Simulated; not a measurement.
Rock-salt RbF, treated with B3LYP (VWN-RPA form) (plane waves, PAW).

Run with plane-wave cutoff 460 eV, 8×8×8 k mesh, Fermi–Dirac smearing 0.01 eV, scalar-relativistic PAW data made under PBE.

Properties against volume:

```tsv
V (Å³/atom)	P (GPa)	direct gap at Γ (eV)	smallest gap on the k mesh (eV)
22.175	1.82	8.062	7.913
22.960	0.70	7.877	7.770
23.442	0.12	7.770	7.685
24.138	-0.60	7.623	7.568
24.727	-1.12	7.506	7.473
```

The fundamental gap (7.67 eV at the equilibrium volume, on the SCF mesh) lies elsewhere than Γ–Γ.

Measured, for comparison: band gap 10.3 eV (temperature not stated, not corrected to a static lattice; as tabulated in Aguado et al. (1998), arXiv:cond-mat/9809176).

Spin–orbit coupling is not included.
